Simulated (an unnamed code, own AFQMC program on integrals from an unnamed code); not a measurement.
**NS (doublet): AFQMC on the coupled-cluster ladder at distance N1–S2 = 1.812 Å, cc-pVDZ**

How near does AFQMC come to the top of the ladder for NS (doublet)?

Program: unnamed code, Gaussian basis, and an in-house AFQMC program on its integrals; all values are calculated. Level of theory: cc-pVDZ, frozen cores. These are calculated values, not measurements.

To be run: PBE (unrestricted); r2SCAN (unrestricted); PBE0 (unrestricted); B3LYP (unrestricted); wB97M-V (unrestricted); B2PLYP (unrestricted); CCSD(T) on UHF; CCSDT(Q) on UHF; Phaseless AFQMC, CISD trial on UHF; Phaseless AFQMC, single-determinant trial on UHF; Free-projection AFQMC, CISD trial on UHF; CCSD(T) on ROHF; CCSDT(Q) on ROHF; Phaseless AFQMC, CISD trial on ROHF; Phaseless AFQMC, single-determinant trial on ROHF.

7 further runs of the same task are left out: 1 for a known fault of the program, 6 that didn't finish. Runs told in other sessions of the task aren't counted.

## (1) What is computed

The geometry derives from a PBE0/def2-TZVP stationary point (not a proven minimum). One bond is set to the value named and the two fragments are kept rigid.

2 atoms, charge 0, spin multiplicity 2.

Atoms are counted from 1 here; the program's logs count them from 0.

Bond lengths: N1–S2 1.812 Å.

Coordinates:

| atom | x (Å) | y (Å) | z (Å) |
| --- | --- | --- | --- |
| N1 | 0.00000 | 0.00000 | 0.00000 |
| S2 | 0.00000 | 0.00000 | 1.81200 |

## (2) PBE (unrestricted)

Input file in.yaml:

```yaml
crystal:
  periodic: [false, false, false]
  atoms:
    - {symbol: N, position_ang: [0.000000, 0.000000, 0.000000]}
    - {symbol: S, position_ang: [0.000000, 0.000000, 1.812000]}
basis:
  gaussian: {orbitals: cc-pVDZ}
magnetization: {spin_polarized: true, initial_magnetization: 1}
hamiltonian: {xc: {name: PBE}}
output: {orbitals: {seedname: orbitals}}
```

Launch:

```console
$ dft run in.yaml --threads 1 --pin off --events-out ev --progress --plain --max-ram 1382MiB
```

Log:

```text
Functional definition: PBE
  name "PBE"
  cite "Perdew, Burke & Ernzerhof, Phys. Rev. Lett. 77, 3865 (1996) doi:10.1103/PhysRevLett.77.3865"
  parent pbe
  parameter kappa = 0.804
  parameter beta = 0.06672455060314922
  exchange = pbe_x(kappa = kappa, mu = beta*pi^2/3)
  correlation = pbe_c(beta = beta)
332 factors; integrals over basis functions are off by at most 1.4e-3 eV
mean field evaluation 1: about -12307.9370 eV, gradient 4.1e1 eV
mean field evaluation 2: about -12254.3635 eV, gradient 8.8e1 eV
mean field evaluation 4: about -12315.6219 eV, gradient 5.0e0 eV
mean field evaluation 8: about -12315.7751 eV, gradient 2.8e-1 eV
mean field evaluation 16: about -12315.7794 eV, gradient 1.7e-4 eV
mean field evaluation 32: about -12310.4024 eV, gradient 1.4e1 eV
mean field evaluation 64: about -12311.7170 eV, gradient 7.2e-2 eV
mean field -12315.77937432 eV, -452.5965440710 hartree, gradient 3.5e-5 eV, S^2 0.803527; 6 other end points of the search recorded, 0 dependent functions left out
reference -12315.77939090 eV, -452.5965446806 hartree; 12, 11 occupied and 20, 21 virtual orbitals, 332 factors
Total energy: -12315.77939090 eV, -452.5965446806 hartree
```

Wall time 1.5 s (1 thread of AMD EPYC 7R32 (Zen 2), shared host).

From the report: ⟨S²⟩ of the determinant 0.804 (pure doublet: 0.75).

## (3) r2SCAN (unrestricted)

in.yaml, as its differences from that of step 2:

```diff
@@ -8,3 +8,2 @@
 magnetization: {spin_polarized: true, initial_magnetization: 1}
-hamiltonian: {xc: {name: PBE}}
-output: {orbitals: {seedname: orbitals}}
+hamiltonian: {xc: {name: r2SCAN}}
```

Same command.

Log, shortened:

```text
Functional definition: r2SCAN
  name "r2SCAN"
  cite "Furness, Kaplan, Ning, Perdew & Sun, J. Phys. Chem. Lett. 11, 8208 (2020) doi:10.1021/acs.jpclett.0c02405"
  cite "Furness, Kaplan, Ning, Perdew & Sun, J. Phys. Chem. Lett. 11, 9248 (2020) doi:10.1021/acs.jpclett.0c03077"
  parent r2scan
[...]
332 factors; integrals over basis functions are off by at most 1.4e-3 eV
[...]
mean field -12320.33964517 eV, -452.7641309339 hartree, gradient 1.2e-5 eV, S^2 1.084029; 3 other end points of the search recorded, 0 dependent functions left out
reference -12320.33964956 eV, -452.7641310952 hartree; 12, 11 occupied and 20, 21 virtual orbitals, 332 factors
Total energy: -12320.33964956 eV, -452.7641310952 hartree
```

Run time: 2.2 s. Hardware: 1 thread of AMD EPYC 7R32 (Zen 2), shared host.

From the report: ⟨S²⟩ of the determinant 1.084 (pure doublet: 0.75).

## (4) PBE0 (unrestricted)

in.yaml, as its differences from that of step 3:

```diff
@@ -8,2 +8,3 @@
 magnetization: {spin_polarized: true, initial_magnetization: 1}
-hamiltonian: {xc: {name: r2SCAN}}
+hamiltonian: {xc: {name: PBE0}}
+output: {orbitals: {seedname: orbitals}}
```

Same command.

Log, shortened:

```text
Functional definition: PBE0
  name "PBE0"
  cite "Adamo & Barone, J. Chem. Phys. 110, 6158 (1999) doi:10.1063/1.478522"
  cite "Perdew, Burke & Ernzerhof, Phys. Rev. Lett. 77, 3865 (1996) doi:10.1103/PhysRevLett.77.3865"
  parent pbe
[...]
332 factors; integrals over basis functions are off by at most 1.4e-3 eV
[...]
mean field -12316.21017726 eV, -452.6123757873 hartree, gradient 1.4e-5 eV, S^2 1.184051; 1 other end points of the search recorded, 0 dependent functions left out
reference -12316.21018970 eV, -452.6123762445 hartree; 12, 11 occupied and 20, 21 virtual orbitals, 332 factors
Total energy: -12316.21018970 eV, -452.6123762445 hartree
```

Wall time 1.6 s (1 thread of AMD EPYC 7R32 (Zen 2), shared host).

From the report: ⟨S²⟩ of the determinant 1.184 (pure doublet: 0.75).

## (5) B3LYP (unrestricted)

in.yaml, as its differences from that of step 4:

```diff
@@ -8,3 +8,2 @@
 magnetization: {spin_polarized: true, initial_magnetization: 1}
-hamiltonian: {xc: {name: PBE0}}
-output: {orbitals: {seedname: orbitals}}
+hamiltonian: {xc: {name: B3LYP}}
```

Launched as before.

Log, shortened:

```text
Functional definition: B3LYP
  name "B3LYP"
  cite "Stephens, Devlin, Chabalowski & Frisch, J. Phys. Chem. 98, 11623 (1994) doi:10.1021/j100096a001"
  cite "Becke, Phys. Rev. A 38, 3098 (1988) doi:10.1103/PhysRevA.38.3098"
  cite "Lee, Yang & Parr, Phys. Rev. B 37, 785 (1988) doi:10.1103/PhysRevB.37.785"
  cite "Vosko, Wilk & Nusair, Can. J. Phys. 58, 1200 (1980) doi:10.1139/p80-159"
[...]
332 factors; integrals over basis functions are off by at most 1.4e-3 eV
[...]
mean field -12322.26802665 eV, -452.8349976461 hartree, gradient 3.9e-5 eV, S^2 1.058571; 2 other end points of the search recorded, 0 dependent functions left out
reference -12322.26816662 eV, -452.8350027901 hartree; 12, 11 occupied and 20, 21 virtual orbitals, 332 factors
Total energy: -12322.26816662 eV, -452.8350027901 hartree
```

Wall time 0.99 s (1 thread of AMD EPYC 7R32 (Zen 2), shared host).

From the report: ⟨S²⟩ of the determinant 1.059 (pure doublet: 0.75).

## (6) wB97M-V (unrestricted)

in.yaml, as its differences from that of step 5:

```diff
@@ -8,2 +8,3 @@
 magnetization: {spin_polarized: true, initial_magnetization: 1}
-hamiltonian: {xc: {name: B3LYP}}
+hamiltonian: {xc: {name: wB97M-V}}
+output: {orbitals: {seedname: orbitals}}
```

Same command.

Log, shortened:

```text
Functional definition: wB97M-V
  name "wB97M-V"
  cite "Mardirossian & Head-Gordon, J. Chem. Phys. 144, 214110 (2016) doi:10.1063/1.4952647"
  cite "Becke, J. Chem. Phys. 107, 8554 (1997) doi:10.1063/1.475007"
  cite "Vydrov & Van Voorhis, J. Chem. Phys. 133, 244103 (2010) doi:10.1063/1.3521275"
  # Of w^i u^j: cxij and so on, Table III.
[...]
  gx(w, u) = 1 - cx + cx01*u + cx10*w
  gss(w, u) = css00 + css04*u^4 + css10*w + css20*w^2 + css43*w^4*u^3
  gos(w, u) = cos00 + cos10*w + (cos20 + cos21*u)*w^2 + (cos60 + cos61*u)*w^6
[...]
      + integral(e_c_pw_mod_opposite_spin*gos(b97_w_opposite, b97_u_opposite)) + vv10(b, c)
332 factors; integrals over basis functions are off by at most 1.4e-3 eV
81 factors; integrals over basis functions are off by at most 1.4e-5 eV
[...]
mean field -12320.64209111 eV, -452.7752456172 hartree, gradient 1.2e-5 eV, S^2 1.128532; 0 other end points of the search recorded, 0 dependent functions left out
reference -12320.64211045 eV, -452.7752463278 hartree; 12, 11 occupied and 20, 21 virtual orbitals, 332 factors
Total energy: -12320.64211045 eV, -452.7752463278 hartree
```

Run time: 3.1 s. Hardware: 1 thread of AMD EPYC 7R32 (Zen 2), shared host.

From the report: ⟨S²⟩ of the determinant 1.129 (pure doublet: 0.75).

## (7) B2PLYP (unrestricted)

in.yaml, as its differences from that of step 6:

```diff
@@ -8,3 +8,3 @@
 magnetization: {spin_polarized: true, initial_magnetization: 1}
-hamiltonian: {xc: {name: wB97M-V}}
-output: {orbitals: {seedname: orbitals}}
+hamiltonian: {xc: {name: B2PLYP}}
+correlation: {electrons: outside_noble_gas}
```

Same command.

Log, shortened:

```text
Functional definition: B2PLYP
  name "B2PLYP"
  cite "Grimme, J. Chem. Phys. 124, 034108 (2006) doi:10.1063/1.2148954"
  cite "Becke, Phys. Rev. A 38, 3098 (1988) doi:10.1103/PhysRevA.38.3098"
  cite "Lee, Yang & Parr, Phys. Rev. B 37, 785 (1988) doi:10.1103/PhysRevB.37.785"
[...]
332 factors; integrals over basis functions are off by at most 1.4e-3 eV
[...]
mean field -12314.40927590 eV, -452.5461938830 hartree, gradient 1.7e-6 eV, S^2 1.439079; 3 other end points of the search recorded, 0 dependent functions left out
6 core orbitals not correlated: weight in the atoms' cores, before any rotation towards them, 1.000 or more for the frozen orbitals, at most 0.000 for the correlated occupied ones
reference -12314.40936471 eV, -452.5461971468 hartree; 6, 5 occupied and 20, 21 virtual orbitals, 332 factors
second order -8.05284929 eV of doubles, -0.00000000 eV of singles
Total energy: -12316.58363402 eV, -452.6261000701 hartree
```

It took 1.8 s on 1 thread of AMD EPYC 7R32 (Zen 2), shared host.

From the report: ⟨S²⟩ of the determinant 1.439 (pure doublet: 0.75). The determinant of B2PLYP (⟨S²⟩ 1.44) is far from a pure spin state, so its energy mixes those of several spin states; that is harmless only where they are near-degenerate.

## (8) CCSD(T) on UHF

in.yaml, as its differences from that of step 7:

```diff
@@ -8,3 +8,2 @@
 magnetization: {spin_polarized: true, initial_magnetization: 1}
-hamiltonian: {xc: {name: B2PLYP}}
-correlation: {electrons: outside_noble_gas}
+correlation: {method: ccsd_t, electrons: outside_noble_gas, hamiltonian_folder: ham}
```

Same command.

Log, shortened:

```text
Functional definition: HF
  name "HF"
  cite "Fock, Z. Phys. 61, 126 (1930) doi:10.1007/BF01340294"
  parent pbe
[...]
332 factors; integrals over basis functions are off by at most 1.4e-3 eV
[...]
mean field -12296.89762677 eV, -451.9026526473 hartree, gradient 3.8e-6 eV, S^2 1.659062; 10 other end points of the search recorded, 0 dependent functions left out
determinant -12296.89762677 eV, -451.9026526473 hartree, with singles and doubles -12303.83185856 eV, -452.1574809654 hartree
determinant -12296.08583054 eV, -451.8728196861 hartree, with singles and doubles -12303.57842989 eV, -452.1481676333 hartree
determinant -12295.24023171 eV, -451.8417445023 hartree, with singles and doubles -12301.87220270 eV, -452.0854649406 hartree
determinant -12296.89762677 eV, -451.9026526473 hartree, with singles and doubles -12303.90835075 eV, -452.1602920015 hartree
determinant -12296.08583054 eV, -451.8728196861 hartree, with singles and doubles -12303.73897173 eV, -452.1540674373 hartree
[...]
6 core orbitals not correlated: weight in the atoms' cores, before any rotation towards them, 1.000 or more for the frozen orbitals, at most 0.000 for the correlated occupied ones
reference -12296.08583054 eV, -451.8728196861 hartree; 6, 5 occupied and 20, 21 virtual orbitals, 332 factors
second order -5.97346829 eV of doubles, -0.00000000 eV of singles
cycle   1  -7.65313932 eV  change    1.9e-6 eV  update   3.3e-6
cycle   2  -7.65313304 eV  change    6.3e-6 eV  update   2.5e-6
perturbative correction -0.56950527 eV, -0.0209289328 hartree
Total energy: -12304.30846885 eV, -452.1749960706 hartree
```

It took 3.9 s on 1 thread of AMD EPYC 7R32 (Zen 2), shared host.

From the report: ⟨S²⟩ of the determinant 1.562 (pure doublet: 0.75); correlation -8.2226 eV; T1 0.116; largest double amplitude 0.30. The determinant of CCSD(T) (⟨S²⟩ 1.56) is far from a pure spin state, so its energy mixes those of several spin states; high orders of coupled cluster remove much of that, low ones don't.

This run also writes the integrals to the folder ham.

## (9) CCSDT(Q) on UHF

in.yaml, as its differences from that of step 8:

```diff
@@ -8,2 +8,2 @@
 magnetization: {spin_polarized: true, initial_magnetization: 1}
-correlation: {method: ccsd_t, electrons: outside_noble_gas, hamiltonian_folder: ham}
+correlation: {method: ccsdt_q, electrons: outside_noble_gas}
```

Same command.

Log, shortened:

```text
Functional definition: HF
  name "HF"
  cite "Fock, Z. Phys. 61, 126 (1930) doi:10.1007/BF01340294"
  parent pbe
[...]
580 factors; integrals over basis functions are off by at most 1.6e-7 eV
[...]
mean field -12296.89766698 eV, -451.9026541249 hartree, gradient 3.8e-6 eV, S^2 1.659059; 10 other end points of the search recorded, 0 dependent functions left out
determinant -12296.89766698 eV, -451.9026541249 hartree, with singles and doubles -12303.83192016 eV, -452.1574832290 hartree
determinant -12296.08587816 eV, -451.8728214359 hartree, with singles and doubles -12303.57849285 eV, -452.1481699471 hartree
determinant -12295.24027427 eV, -451.8417460661 hartree, with singles and doubles -12301.87226453 eV, -452.0854672131 hartree
determinant -12296.89766698 eV, -451.9026541249 hartree, with singles and doubles -12303.90841128 eV, -452.1602942257 hartree
determinant -12296.08587816 eV, -451.8728214359 hartree, with singles and doubles -12303.73903339 eV, -452.1540697032 hartree
[...]
6 core orbitals not correlated: weight in the atoms' cores, before any rotation towards them, 1.000 or more for the frozen orbitals, at most 0.000 for the correlated occupied ones
reference -12296.08587816 eV, -451.8728214359 hartree; 6, 5 occupied and 20, 21 virtual orbitals, 580 factors
second order -5.97349299 eV of doubles, -0.00000000 eV of singles
cycle   1  -6.50856997 eV  change   -5.4e-1 eV  update   1.3e-1
[...]
cycle  35  -8.34664711 eV  change    7.2e-8 eV  update   9.9e-8
perturbative correction -0.15959139 eV, -0.0058648753 hartree
Total energy: -12304.59211666 eV, -452.1854199350 hartree
```

Wall time 14 s (1 thread of AMD EPYC 7R32 (Zen 2), shared host).

From the report: ⟨S²⟩ of the determinant 1.562 (pure doublet: 0.75); correlation -8.5062 eV; T1 0.146; largest double amplitude 0.47. The determinant of CCSDT(Q) (⟨S²⟩ 1.56) is far from a pure spin state, so its energy mixes those of several spin states; high orders of coupled cluster remove much of that, low ones don't.

## (10) Phaseless AFQMC, CISD trial on UHF

It reads the integrals that the CCSD(T) run on this determinant wrote.

Launch:

```console
$ afqmc ham --method phaseless --trial cisd --walkers 60 --populations 1 --least-time 40 --time-step 0.005 --steps-per-block 50 --equilibration-blocks 28 --max-blocks 300 --target-error 0.0004 --factor-cut 1e-05 --start spin_pure --seed 6928 --release-times 0.24,0.51,0.99,1.62,2.4 --release-step 0.03 --release-every 4 --taylor-order 6
```

Log:

```text
orbitals 26  electrons 6 5  factors 181 of 332
reference energy -451.87281969 Eh
CCSD correlation -0.28124723 Eh in 21 cycles, weight of the determinant in the CISD state 0.5868
energy of the start -452.085249 Eh
 block  time / (1/Eh)  mean weight  energy / Eh
     1     0.250  1.0027  -452.121302
     2     0.500  1.0005  -452.138501
     3     0.750  0.9999  -452.151081
     4     1.000  1.0020  -452.154229
     5     1.250  1.0025  -452.175950
     6     1.500  1.0008  -452.172511
     7     1.750  0.9977  -452.165475
     8     2.000  1.0019  -452.179525
     9     2.250  1.0010  -452.182310
    10     2.500  0.9980  -452.166389
    17     4.250  0.9980  -452.182696
    25     6.250  1.0016  -452.186742
    33     8.250  0.9998  -452.170594
    41    10.250  0.9990  -452.173561
    49    12.250  1.0007  -452.176574
    57    14.250  1.0011  -452.166267
    65    16.250  1.0008  -452.184096
    73    18.250  0.9997  -452.202631
    81    20.250  0.9995  -452.195191
    89    22.250  1.0008  -452.163159
    97    24.250  1.0007  -452.166887
   105    26.250  0.9993  -452.163647
   113    28.250  1.0016  -452.169627
   121    30.250  0.9999  -452.202990
   129    32.250  0.9992  -452.172102
   137    34.250  1.0008  -452.180865
   145    36.250  0.9974  -452.193260
   153    38.250  0.9988  -452.158031
   161    40.250  0.9991  -452.169545
   169    42.250  0.9995  -452.164334
   177    44.250  1.0023  -452.186456
   185    46.250  1.0015  -452.185827
   193    48.250  1.0006  -452.179198
   201    50.250  1.0024  -452.166184
   209    52.250  0.9971  -452.204544
   217    54.250  0.9994  -452.211964
   225    56.250  0.9990  -452.196650
   233    58.250  1.0028  -452.186534
   241    60.250  1.0012  -452.150579
   249    62.250  1.0034  -452.205119
   257    64.250  0.9979  -452.178239
   265    66.250  1.0003  -452.185663
   273    68.250  1.0018  -452.173183
   281    70.250  0.9979  -452.172241
   289    72.250  1.0018  -452.162744
   297    74.250  1.0017  -452.168664
   305    76.250  0.9981  -452.185174
   313    78.250  0.9995  -452.171315
   321    80.250  1.0006  -452.162694
blocks merged  error / Eh  count
     1  0.000833  300
     2  0.001040  150
     4  0.001248  75
     8  0.001492  37
    16  0.001502  18
    32  0.001550  9
released: time / (1/Eh)  energy / Eh  error  mean overlap
  0.24  -452.177833  0.001503  1.0061
  0.51  -452.180241  0.001436  0.9973
  0.99  -452.180398  0.001968  0.9898
  1.62  -452.180397  0.002260  0.9829
  2.40  -452.179858  0.002778  1.0001
energy -452.176980 +/- 0.001502 Eh
```

Energy -12304.3625 ± 0.0409 eV. The run doesn't count as converged. Caveats: constraint bias not in the error; error above the target.

## (11) Phaseless AFQMC, single-determinant trial on UHF

It reads the integrals that the CCSD(T) run on this determinant wrote.

Launch:

```console
$ afqmc ham --method phaseless --trial hf --walkers 120 --populations 1 --least-time 40 --time-step 0.005 --steps-per-block 20 --equilibration-blocks 112 --max-blocks 600 --target-error 0.0012000000000000001 --factor-cut 1e-05 --start spin_pure --seed 1490 --taylor-order 6
```

Log:

```text
orbitals 26  electrons 6 5  factors 181 of 332
reference energy -451.87281969 Eh
CCSD correlation -0.28124723 Eh in 21 cycles, weight of the determinant in the CISD state 0.5868
energy of the start -451.886690 Eh
 block  time / (1/Eh)  mean weight  energy / Eh
     1     0.100  1.0030  -451.939059
     2     0.200  1.0006  -451.978287
     3     0.300  1.0020  -452.025168
     4     0.400  0.9996  -452.045025
     5     0.500  1.0011  -452.065000
     6     0.600  1.0033  -452.089425
     7     0.700  1.0015  -452.116194
     8     0.800  1.0020  -452.129341
     9     0.900  1.0001  -452.132492
    10     1.000  1.0014  -452.144595
    18     1.800  0.9987  -452.143485
    35     3.500  1.0008  -452.168105
    52     5.200  0.9990  -452.190549
    69     6.900  1.0004  -452.205345
    86     8.600  1.0006  -452.205133
   103    10.300  1.0001  -452.144023
   120    12.000  0.9991  -452.160866
   137    13.700  0.9998  -452.184731
   154    15.400  1.0031  -452.199206
   171    17.100  0.9958  -452.162230
   188    18.800  1.0002  -452.186354
   205    20.500  1.0006  -452.207680
   222    22.200  1.0015  -452.170364
   239    23.900  0.9986  -452.206307
   256    25.600  1.0025  -452.173813
   273    27.300  1.0024  -452.178290
   290    29.000  1.0010  -452.152847
   307    30.700  0.9998  -452.163023
   324    32.400  0.9981  -452.180791
   341    34.100  0.9994  -452.171982
   358    35.800  0.9994  -452.194088
   375    37.500  1.0014  -452.160868
   392    39.200  1.0011  -452.151894
   409    40.900  1.0003  -452.136809
   426    42.600  0.9989  -452.217787
   443    44.300  0.9993  -452.125495
   460    46.000  1.0005  -452.151533
   477    47.700  1.0006  -452.192530
   494    49.400  0.9988  -452.142186
   511    51.100  1.0004  -452.184514
   528    52.800  1.0018  -452.164665
   545    54.500  1.0010  -452.155936
   562    56.200  0.9986  -452.176372
   579    57.900  1.0017  -452.199120
   596    59.600  1.0019  -452.162823
   613    61.300  0.9975  -452.130574
   630    63.000  0.9989  -452.193849
   647    64.700  0.9972  -452.157935
   664    66.400  1.0011  -452.153255
   681    68.100  0.9988  -452.126333
   698    69.800  1.0006  -452.167397
blocks merged  error / Eh  count
     1  0.001049  600
     2  0.001397  300
     4  0.001814  150
     8  0.002277  75
    16  0.002718  37
    32  0.002931  18
    64  0.003456  9
energy -452.170665 +/- 0.002931 Eh
```

Energy -12304.1906 ± 0.0797 eV. Caveats: constraint bias not in the error; error above the target.

## (12) Free-projection AFQMC, CISD trial on UHF

It reads the integrals that the CCSD(T) run on this determinant wrote.

Launch:

```console
$ afqmc ham --method free --trial cisd --walkers 60 --time-step 0.03 --max-blocks 80 --target-error 0.0004 --factor-cut 1e-05 --seed 5038 --times 0,0.21,0.42,0.81,1.2,1.8,2.4,3 --taylor-order 8
```

Log:

```text
orbitals 26  electrons 6 5  factors 181 of 332
reference energy -451.87281969 Eh
CCSD correlation -0.28124723 Eh in 21 cycles, weight of the determinant in the CISD state 0.5868
repeat  energy at the last time / Eh  error
    10  -452.176417  0.004814
    20  -452.177265  0.002982
    30  -452.178341  0.002217
    40  -452.180125  0.002442
    50  -452.177929  0.002319
    60  -452.177641  0.002106
    70  -452.177927  0.001933
    80  -452.177781  0.002025
time / (1/Eh)  energy / Eh  error  mean overlap
  0.00  -452.153962  0.000845  1.7052
  0.21  -452.163366  0.000991  1.7084
  0.42  -452.169153  0.000853  1.7139
  0.81  -452.175409  0.001173  1.7091
  1.20  -452.178049  0.001338  1.7137
  1.80  -452.179097  0.001608  1.7240
  2.40  -452.181502  0.001841  1.7303
  3.00  -452.177781  0.002025  1.7605
energy -452.177781 +/- 0.002025 Eh
```

Energy -12304.3842 ± 0.0551 eV. The run doesn't count as converged. Caveats: remainder of the start not in the error; start is not spin pure; error above the target.

(Continued in part 2 of 2.)
